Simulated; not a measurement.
# MgNaH (singlet): one geometry, many settings at distance Mg2–H3 = 4.603 Å

Aim: run MgNaH (singlet) at one geometry under a spread of methods and options, and see what each costs and gives.

The runs use an electronic-structure code, Gaussian basis; the settings change from run to run.

42 further runs of the same task are left out: 22 for a known fault of the program, 13 that didn't finish, 7 set aside as unsound or not needed.

**1. The system**

The geometry derives from a PBE0/def2-TZVP stationary point (not a proven minimum). One bond is set to the value named and the two fragments are kept rigid.

3 atoms, charge 0, spin multiplicity 1.

Atoms are counted from 1 here; the program's logs count them from 0.

Bond lengths: Na1–Mg2 3.016 Å.

**2. CCSD/cc-pVDZ**

The input, in.yaml:

```yaml
crystal:
  periodic: [false, false, false]
  atoms:
    - {symbol: Na, position_ang: [0.000000, 0.000000, -3.545067]}
    - {symbol: Mg, position_ang: [0.000000, 0.000000, -0.528967]}
    - {symbol: H, position_ang: [0.000000, 0.000000, 4.074033]}
basis:
  gaussian: {orbitals: cc-pVDZ}
magnetization: {spin_polarized: true, initial_magnetization: 0}
hamiltonian: {xc: {name: PBE0}}
correlation: {method: ccsd, electrons: outside_noble_gas}
```

Started as:

```sh
dft run in.yaml --threads 1 --pin off --events-out ev --progress --plain --max-ram 2393MiB
```

Log:

```text
Functional definition: PBE0
  name "PBE0"
  cite "Adamo & Barone, J. Chem. Phys. 110, 6158 (1999) doi:10.1063/1.478522"
  cite "Perdew, Burke & Ernzerhof, Phys. Rev. Lett. 77, 3865 (1996) doi:10.1103/PhysRevLett.77.3865"
  parent pbe
  parameter a = 0.25
  parameter kappa = 0.804
  parameter beta = 0.06672455060314922
  exchange = (1 - a)*pbe_x(kappa = kappa, mu = beta*pi^2/3) + a*exact_x
  correlation = pbe_c(beta = beta)
373 factors; integrals over basis functions are off by at most 5.6e-4 eV
mean field evaluation 1: about -9864.0697 eV, gradient 1.1e1 eV
mean field evaluation 2: about -9864.0959 eV, gradient 1.0e1 eV
mean field evaluation 4: about -9863.9745 eV, gradient 9.0e0 eV
mean field evaluation 8: about -9867.0522 eV, gradient 2.7e0 eV
mean field evaluation 16: about -9867.1983 eV, gradient 2.9e-3 eV
mean field evaluation 32: about -9868.0036 eV, gradient 1.4e-1 eV
mean field evaluation 64: about -9868.0045 eV, gradient 3.4e-6 eV
mean field evaluation 96: about -9867.9085 eV, gradient 8.1e-1 eV
mean field -9868.00447210 eV, -362.6424755761 hartree, gradient 2.3e-6 eV, S^2 0.994561; 7 other end points of the search recorded, 0 dependent functions left out
10 core orbitals not correlated: weight in the atoms' cores, before any rotation towards them, 1.000 or more for the frozen orbitals, at most 0.000 for the correlated occupied ones
reference -9849.13769136 eV, -361.9491341721 hartree; 2, 2 occupied and 29, 29 virtual orbitals, 373 factors
second order -0.72962191 eV of doubles, -0.03607287 eV of singles
cycle   1  -0.96714546 eV  change   -2.0e-1 eV  update   6.5e-2
cycle   2  -1.08394552 eV  change   -1.2e-1 eV  update   3.1e-2
cycle   3  -1.09810805 eV  change   -1.4e-2 eV  update   1.0e-2
cycle   4  -1.10261138 eV  change   -4.5e-3 eV  update   4.9e-3
cycle   5  -1.10339857 eV  change   -7.9e-4 eV  update   2.5e-3
cycle   6  -1.10296475 eV  change    4.3e-4 eV  update   1.3e-3
cycle   7  -1.10328709 eV  change   -3.2e-4 eV  update   9.1e-4
cycle   8  -1.10345241 eV  change   -1.7e-4 eV  update   7.9e-4
cycle   9  -1.10334114 eV  change    1.1e-4 eV  update   7.1e-4
cycle  10  -1.10357332 eV  change   -2.3e-4 eV  update   6.3e-4
cycle  11  -1.10371369 eV  change   -1.4e-4 eV  update   5.5e-4
cycle  12  -1.10384587 eV  change   -1.3e-4 eV  update   4.7e-4
cycle  13  -1.10378530 eV  change    6.1e-5 eV  update   3.8e-4
cycle  14  -1.10387630 eV  change   -9.1e-5 eV  update   3.3e-4
cycle  15  -1.10403585 eV  change   -1.6e-4 eV  update   2.7e-4
cycle  16  -1.10410611 eV  change   -7.0e-5 eV  update   1.7e-4
cycle  17  -1.10407355 eV  change    3.3e-5 eV  update   8.4e-5
cycle  18  -1.10405040 eV  change    2.3e-5 eV  update   4.3e-5
cycle  19  -1.10404548 eV  change    4.9e-6 eV  update   2.7e-5
cycle  20  -1.10405429 eV  change   -8.8e-6 eV  update   1.7e-5
cycle  21  -1.10405660 eV  change   -2.3e-6 eV  update   1.1e-5
cycle  22  -1.10405511 eV  change    1.5e-6 eV  update   7.2e-6
cycle  23  -1.10405343 eV  change    1.7e-6 eV  update   5.0e-6
cycle  24  -1.10405245 eV  change    9.8e-7 eV  update   4.1e-6
Total energy: -9850.24174381 eV, -361.9897073513 hartree
```

It took 10 s on 1 thread of Arm Neoverse V1, shared host.

From the report: ⟨S²⟩ of the determinant 0.995 (pure singlet: 0.00); correlation -1.1041 eV; T1 0.022; largest double amplitude 0.06. The determinant is far from a pure spin state, so its energy mixes those of several spin states (harmless only where they are near-degenerate, as at dissociation). The orbitals are Kohn-Sham ones, so correlation energy and T1 don't compare with those on Hartree-Fock orbitals.

**3. CISDT/def2-mTZVP**

The input, in.yaml:

```yaml
crystal:
  periodic: [false, false, false]
  atoms:
    - {symbol: Na, position_ang: [0.000000, 0.000000, -3.545067]}
    - {symbol: Mg, position_ang: [0.000000, 0.000000, -0.528967]}
    - {symbol: H, position_ang: [0.000000, 0.000000, 4.074033]}
basis:
  gaussian: {orbitals: def2-mTZVP}
correlation: {active_space: {ras: {orbitals: [2, 0, 19], electrons: 4, max_holes: 3, max_particles: 3}, fixed_orbitals: true}}
scf: {lower_state_search: full}
```

Same command.

Log:

```text
Functional definition: HF
  name "HF"
  cite "Fock, Z. Phys. 61, 126 (1930) doi:10.1007/BF01340294"
  parent pbe
  exchange = exact_x
  correlation = 0
343 factors; integrals over basis functions are off by at most 1.4e-4 eV
mean field evaluation 1: about -9845.5937 eV, gradient 1.0e1 eV
mean field evaluation 2: about -9845.5940 eV, gradient 1.0e1 eV
mean field evaluation 4: about -9846.2816 eV, gradient 6.8e0 eV
mean field evaluation 8: about -9847.0310 eV, gradient 2.8e-1 eV
mean field evaluation 16: about -9834.3952 eV, gradient 1.8e1 eV
mean field evaluation 32: about -9837.7127 eV, gradient 4.3e-1 eV
mean field -9847.03231211 eV, -361.8717629119 hartree, gradient 1.0e-6 eV, S^2 0.000000; 2 other end points of the search recorded, 0 dependent functions left out
reference -9847.03231211 eV, -361.8717629119 hartree; 12, 12 occupied and 19, 19 virtual orbitals, 343 factors
state -9849.70916451 eV, -361.9701354233 hartree
Total energy: -9849.70916451 eV, -361.9701354233 hartree
```

Run time: 0.72 s. Hardware: 1 thread of Arm Neoverse V1, shared host.

From the report: 5,147 determinants.

**4. CCSDT/6-31G**

The input, in.yaml:

```yaml
crystal:
  periodic: [false, false, false]
  atoms:
    - {symbol: Na, position_ang: [0.000000, 0.000000, -3.545067]}
    - {symbol: Mg, position_ang: [0.000000, 0.000000, -0.528967]}
    - {symbol: H, position_ang: [0.000000, 0.000000, 4.074033]}
basis:
  gaussian: {orbitals: 6-31G}
magnetization: {spin_polarized: false}
hamiltonian: {xc: {name: PBE}}
correlation: {method: ccsdt, electrons: outside_noble_gas}
accuracy: high
output: {forces: true}
```

Launched as before.

Log:

```text
Functional definition: PBE
  name "PBE"
  cite "Perdew, Burke & Ernzerhof, Phys. Rev. Lett. 77, 3865 (1996) doi:10.1103/PhysRevLett.77.3865"
  parent pbe
  parameter kappa = 0.804
  parameter beta = 0.06672455060314922
  exchange = pbe_x(kappa = kappa, mu = beta*pi^2/3)
  correlation = pbe_c(beta = beta)
551 factors; integrals over basis functions are off by at most 4.0e-9 eV
mean field evaluation 1: about -9861.9293 eV, gradient 1.7e1 eV
mean field evaluation 2: about -9861.9279 eV, gradient 1.7e1 eV
mean field evaluation 4: about -9860.1705 eV, gradient 1.6e1 eV
mean field evaluation 8: about -9863.2372 eV, gradient 1.2e1 eV
mean field evaluation 16: about -9865.9017 eV, gradient 2.9e-3 eV
mean field evaluation 32: about -9848.8537 eV, gradient 9.1e0 eV
mean field -9865.90170382 eV, -362.5652002670 hartree, gradient 5.9e-8 eV, S^2 0.000000; 0 other end points of the search recorded, 0 dependent functions left out; unrestricted orbitals would lower it
unrestricted determinant -9848.56087014 eV, -361.9279363833 hartree, S^2 1.0841
10 core orbitals not correlated: weight in the atoms' cores, before any rotation towards them, 1.000 or more for the frozen orbitals, at most 0.000 for the correlated occupied ones
reference -9845.62327305 eV, -361.8199816814 hartree; 2, 2 occupied and 16, 16 virtual orbitals, 551 factors
second order -2.50412892 eV of doubles, -0.45879302 eV of singles
cycle   1  -2.06848305 eV  change   -6.1e-1 eV  update   1.3e-1
cycle   2  -2.43675728 eV  change   -3.7e-1 eV  update   1.1e-1
cycle   3  -2.69625855 eV  change   -2.6e-1 eV  update   9.8e-2
cycle   4  -2.89424996 eV  change   -2.0e-1 eV  update   8.7e-2
cycle   5  -3.05076883 eV  change   -1.6e-1 eV  update   7.6e-2
cycle   6  -3.17680488 eV  change   -1.3e-1 eV  update   6.7e-2
cycle   7  -3.27918695 eV  change   -1.0e-1 eV  update   5.8e-2
cycle   8  -3.36269788 eV  change   -8.4e-2 eV  update   5.0e-2
cycle   9  -3.77293144 eV  change   -4.1e-1 eV  update   4.3e-2
cycle  10  -3.70416744 eV  change    6.9e-2 eV  update   1.8e-2
cycle  11  -3.66443946 eV  change    4.0e-2 eV  update   1.7e-2
cycle  12  -3.68240437 eV  change   -1.8e-2 eV  update   2.9e-2
cycle  13  -3.72568351 eV  change   -4.3e-2 eV  update   2.4e-2
cycle  14  -3.74991842 eV  change   -2.4e-2 eV  update   1.1e-2
cycle  15  -3.74493851 eV  change    5.0e-3 eV  update   3.7e-3
cycle  16  -3.75914877 eV  change   -1.4e-2 eV  update   4.7e-3
cycle  17  -3.75939406 eV  change   -2.5e-4 eV  update   6.6e-4
cycle  18  -3.76105094 eV  change   -1.7e-3 eV  update   6.0e-4
cycle  19  -3.76068057 eV  change    3.7e-4 eV  update   2.0e-4
cycle  20  -3.76051577 eV  change    1.6e-4 eV  update   9.0e-5
cycle  21  -3.76070473 eV  change   -1.9e-4 eV  update   5.8e-5
cycle  22  -3.76068864 eV  change    1.6e-5 eV  update   2.8e-5
cycle  23  -3.76068450 eV  change    4.1e-6 eV  update   1.1e-5
cycle  24  -3.76067888 eV  change    5.6e-6 eV  update   7.4e-6
cycle  25  -3.76068043 eV  change   -1.5e-6 eV  update   3.5e-6
cycle  26  -3.76067984 eV  change    5.9e-7 eV  update   1.5e-6
cycle  27  -3.76068019 eV  change   -3.6e-7 eV  update   1.0e-6
cycle  28  -3.76068007 eV  change    1.2e-7 eV  update   6.7e-7
cycle  29  -3.76068024 eV  change   -1.7e-7 eV  update   3.9e-7
cycle  30  -3.76067982 eV  change    4.2e-7 eV  update   2.2e-7
cycle  31  -3.76068002 eV  change   -2.0e-7 eV  update   1.3e-7
cycle  32  -3.76068021 eV  change   -1.9e-7 eV  update   9.8e-8
cycle  33  -3.76068018 eV  change    2.1e-8 eV  update   7.2e-8
cycle  34  -3.76068029 eV  change   -1.1e-7 eV  update   5.9e-8
cycle  35  -3.76068039 eV  change   -9.9e-8 eV  update   3.8e-8
cycle  36  -3.76068048 eV  change   -9.0e-8 eV  update   2.1e-8
cycle  37  -3.76068053 eV  change   -4.4e-8 eV  update   8.2e-9
cycle  38  -3.76068053 eV  change   -3.2e-9 eV  update   4.3e-9
cycle  39  -3.76068053 eV  change    3.0e-9 eV  update   1.8e-9
cycle  40  -3.76068053 eV  change   -1.7e-9 eV  update   1.1e-9
cycle  41  -3.76068053 eV  change   3.0e-10 eV  update  6.1e-10
cycle  42  -3.76068053 eV  change   2.3e-10 eV  update  2.2e-10
cycle  43  -3.76068053 eV  change   2.0e-10 eV  update  1.4e-10
cycle  44  -3.76068053 eV  change   6.9e-11 eV  update  5.1e-11
WARN: these amplitudes may be one of several solutions (largest doubles amplitude 0.85, level shift 5.44 eV)
the calculation of the forces begins
Total energy: -9849.38395358 eV, -361.9581841417 hartree
Atom 0 at     0.000000     0.000000    -3.545067 Å, force     0.000000    -0.000000    -0.556463 eV/Å
Atom 1 at     0.000000     0.000000    -0.528967 Å, force    -0.000000     0.000000     0.599381 eV/Å
Atom 2 at     0.000000     0.000000     4.074033 Å, force    -0.000000     0.000000    -0.042918 eV/Å
Dipole moment:     0.000000     0.000000    -0.057409 e Å
```

Wall time 6 s (1 thread of Arm Neoverse V1, shared host).

From the report: correlation -3.7607 eV; T1 0.138; largest double amplitude 0.85. The orbitals are Kohn-Sham ones, so correlation energy and T1 don't compare with those on Hartree-Fock orbitals. The report flags that the cluster equations may have other roots.

(Part 1 of 2 ends here.)
